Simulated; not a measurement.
**NH3 (triplet): one geometry, many settings at distance H1–H2 along a hydrogen transfer = 0.846 Å**

Aim: run NH3 (triplet) at one geometry under a spread of methods and options, and see what each costs and gives.

Computed with an electronic-structure code, Gaussian basis. Level: the settings change from run to run.

7 further runs of the same task are left out: 5 that didn't finish, 2 set aside as unsound or not needed.

## (1) What is computed

The geometry derives from fragments relaxed apart (PBE0/def2-TZVP) and kept rigid, so it is no stationary point. A hydrogen atom is moved between rigid fragments.

4 atoms, charge 0, spin multiplicity 3.

Atoms are counted from 1 here; the program's logs count them from 0.

Bond lengths: H1–H2 0.846 Å, H2–N3 1.174 Å, N3–H4 1.040 Å. Angles: H1–H2–N3 180.0°, H2–N3–H4 105.0°.

## (2) MP2 on UHF/cc-pVDZ

The input, in.yaml:

```yaml
crystal:
  periodic: [false, false, false]
  atoms:
    - {symbol: H, position_ang: [-1.846891, 0.059434, 0.000000]}
    - {symbol: H, position_ang: [-1.000891, 0.059434, 0.000000]}
    - {symbol: N, position_ang: [0.173109, 0.059434, 0.000000]}
    - {symbol: H, position_ang: [0.442191, -0.944792, 0.000000]}
basis:
  gaussian: {orbitals: cc-pVDZ}
magnetization: {spin_polarized: true, initial_magnetization: 2}
correlation: {method: mp2, electrons: outside_noble_gas}
accuracy: high
```

Run with:

```console
$ dft run in.yaml --threads 1 --pin off --events-out ev --progress --plain --max-ram 2393MiB
```

What it wrote:

```text
Functional definition: HF
  name "HF"
  cite "Fock, Z. Phys. 61, 126 (1930) doi:10.1007/BF01340294"
  parent pbe
  exchange = exact_x
  correlation = 0
563 factors; integrals over basis functions are off by at most 3.5e-9 eV
mean field evaluation 1: about -1524.0989 eV, gradient 9.9e0 eV
mean field evaluation 2: about -1524.0989 eV, gradient 9.9e0 eV
mean field evaluation 4: about -1524.8151 eV, gradient 1.5e0 eV
mean field evaluation 8: about -1524.8419 eV, gradient 1.1e-3 eV
mean field -1524.84184261 eV, -56.0369041410 hartree, gradient 2.4e-8 eV, S^2 2.039395; 0 other end points of the search recorded, 0 dependent functions left out
1 core orbitals not correlated: weight in the atoms' cores, before any rotation towards them, 1.000 or more for the frozen orbitals, at most 0.000 for the correlated occupied ones
reference -1524.84184261 eV, -56.0369041410 hartree; 5, 3 occupied and 23, 25 virtual orbitals, 563 factors
second order -4.05703090 eV of doubles, -0.00000000 eV of singles
Total energy: -1528.89887351 eV, -56.1859972767 hartree
```

Run time: 0.15 s. Hardware: 1 thread of Arm Neoverse V1, shared host.

From the report: ⟨S²⟩ of the determinant 2.039 (pure triplet: 2.00).

## (3) CISDT/6-31G

The input, in.yaml:

```yaml
crystal:
  periodic: [false, false, false]
  atoms:
    - {symbol: H, position_ang: [-1.846891, 0.059434, 0.000000]}
    - {symbol: H, position_ang: [-1.000891, 0.059434, 0.000000]}
    - {symbol: N, position_ang: [0.173109, 0.059434, 0.000000]}
    - {symbol: H, position_ang: [0.442191, -0.944792, 0.000000]}
basis:
  gaussian: {orbitals: 6-31G, point_charges: [{charge: -1.00, position_ang: [3.413, 0.622, 0.515]}]}
magnetization: {spin_polarized: false, initial_magnetization: 2}
correlation: {active_space: {ras: {orbitals: [3, 2, 9], electrons: 8, max_holes: 3, max_particles: 3}, fixed_orbitals: true}}
output: {forces: true}
```

Launched as before.

What it wrote (excerpt; [...] marks lines left out):

```text
Functional definition: HF
  name "HF"
  cite "Fock, Z. Phys. 61, 126 (1930) doi:10.1007/BF01340294"
  parent pbe
[...]
228 factors; integrals over basis functions are off by at most 7.0e-4 eV
[...]
mean field -1523.63766524 eV, -55.9926514390 hartree, gradient 7.3e-6 eV, S^2 2.000000; 0 other end points of the search recorded, 0 dependent functions left out
reference -1523.63766524 eV, -55.9926514390 hartree; 6, 4 occupied and 9, 11 virtual orbitals, 228 factors
state -1526.76916496 eV, -56.1077319308 hartree
[...]
Total energy: -1526.76916496 eV, -56.1077319308 hartree
Atom 0 at    -1.846891     0.059434     0.000000 Å, force    -1.831363    -0.336889     0.010517 eV/Å
Atom 1 at    -1.000891     0.059434     0.000000 Å, force    -1.607648     0.393784     0.007785 eV/Å
Atom 2 at     0.173109     0.059434     0.000000 Å, force     3.021096     0.487199    -0.106622 eV/Å
Atom 3 at     0.442191    -0.944792     0.000000 Å, force     0.393448    -0.391559     0.081850 eV/Å
Dipole moment:     0.217815    -0.358896     0.010533 e Å
```

It took 0.48 s on 1 thread of Arm Neoverse V1, shared host.

From the report: 62,176 determinants.

## (4) NEVPT4(SD)(4,3)/6-31G

The input, in.yaml:

```yaml
crystal:
  periodic: [false, false, false]
  atoms:
    - {symbol: H, position_ang: [-1.846891, 0.059434, 0.000000]}
    - {symbol: H, position_ang: [-1.000891, 0.059434, 0.000000]}
    - {symbol: N, position_ang: [0.173109, 0.059434, 0.000000]}
    - {symbol: H, position_ang: [0.442191, -0.944792, 0.000000]}
basis:
  gaussian: {orbitals: 6-31G}
magnetization: {spin_polarized: false, initial_magnetization: 2}
correlation: {method: fic_nevpt4_sd, electrons: all, active_space: {window: {electrons: 4, orbitals: 3}}}
```

The command is unchanged.

What it wrote:

```text
Functional definition: HF
  name "HF"
  cite "Fock, Z. Phys. 61, 126 (1930) doi:10.1007/BF01340294"
  parent pbe
  exchange = exact_x
  correlation = 0
228 factors; integrals over basis functions are off by at most 7.0e-4 eV
mean field evaluation 1: about -1523.1667 eV, gradient 1.1e1 eV
mean field evaluation 2: about -1523.1666 eV, gradient 1.1e1 eV
mean field evaluation 4: about -1523.6075 eV, gradient 1.8e0 eV
mean field evaluation 8: about -1523.6291 eV, gradient 1.5e-2 eV
mean field -1523.62913800 eV, -55.9923380686 hartree, gradient 2.5e-6 eV, S^2 2.000000; 0 other end points of the search recorded, 0 dependent functions left out
reference -1523.62913800 eV, -55.9923380686 hartree; 6, 4 occupied and 9, 11 virtual orbitals, 228 factors
state -1523.62913800 eV, -55.9923380686 hartree
state -1523.62913800 eV, -55.9923380686 hartree; corrected -1526.83923380 eV, -56.1103069132 hartree
WARN: 1 active orbitals are nearly empty or full. The corrections depend on them more than the energy does, and are more stable in an active space without them
Total energy: -1526.83923380 eV, -56.1103069132 hartree
```

Run time: 0.3 s. Hardware: 1 thread of Arm Neoverse V1, shared host.

From the report: 4 determinants; active occupations 2.00, 1.00, 1.00. The report marks this result as in doubt.

## (5) NEVPT4(SD)(6,8)/6-31G

Edit in.yaml of step 4 so:

```diff
@@ -10,2 +10,2 @@
 magnetization: {spin_polarized: false, initial_magnetization: 2}
-correlation: {method: fic_nevpt4_sd, electrons: all, active_space: {window: {electrons: 4, orbitals: 3}}}
+correlation: {method: fic_nevpt4_sd, electrons: outside_noble_gas, active_space: {window: {electrons: 6, orbitals: 8}, states: [{multiplicity: 3, weights: [0.5, 0.5, 0.5]}]}}
```

The command is unchanged.

What it wrote (excerpt; [...] marks lines left out):

```text
Functional definition: HF
  name "HF"
  cite "Fock, Z. Phys. 61, 126 (1930) doi:10.1007/BF01340294"
  parent pbe
[...]
336 factors; integrals over basis functions are off by at most 5.5e-8 eV
[...]
mean field -1523.62915681 eV, -55.9923387599 hartree, gradient 2.5e-6 eV, S^2 2.000000; 0 other end points of the search recorded, 0 dependent functions left out
reference -1523.62915681 eV, -55.9923387599 hartree; 6, 4 occupied and 9, 11 virtual orbitals, 336 factors
state -1525.41247916 eV, -56.0578746473 hartree
state -1522.69686428 eV, -55.9580776412 hartree
state -1521.14796482 eV, -55.9011566359 hartree
state -1525.41247916 eV, -56.0578746473 hartree; corrected -1526.83319910 eV, -56.1100851422 hartree
state -1522.69686428 eV, -55.9580776412 hartree; corrected -1524.08050825 eV, -56.0089256192 hartree
state -1521.14796482 eV, -55.9011566359 hartree; corrected -1522.62130981 eV, -55.9553010658 hartree
Total energy: -1524.51167239 eV, -56.0247706091 hartree
```

Wall time 8.5 s (1 thread of Arm Neoverse V1, shared host).

From the report: 1,560 determinants; active occupations (of the averaged states) 1.97, 1.33, 1.32, 1.32, 0.03, 0.01, 0.01, 0.01.

## (6) All runs side by side

 † marks a result that the program doubts.

```tsv
level	correlated	functions	energy (eV)	time
MP2 on UHF/cc-pVDZ	outside noble gas	29	-1528.8989	0.15 s
CISDT/6-31G (beside a point charge)	outside noble gas	15	-1526.7692	0.48 s
NEVPT4(SD)(4,3)/6-31G †	all	15	-1526.8392	0.3 s
NEVPT4(SD)(6,8)/6-31G (mean of several states)	outside noble gas	15	-1524.5117	8.5 s
```

## (7) Results

```
quantity                                                  value
    runs                                                      4
quickest                             MP2 on UHF/cc-pVDZ, 0.15 s
 slowest  NEVPT4(SD)(6,8)/6-31G (mean of several states), 8.5 s
```

Total energies in different bases, with other cores or another treatment of relativity can't be set against each other. NEVPT4(SD)(6,8)/6-31G (mean of several states) took 57 times as long as MP2 on UHF/cc-pVDZ; the jobs differ in more than the method.
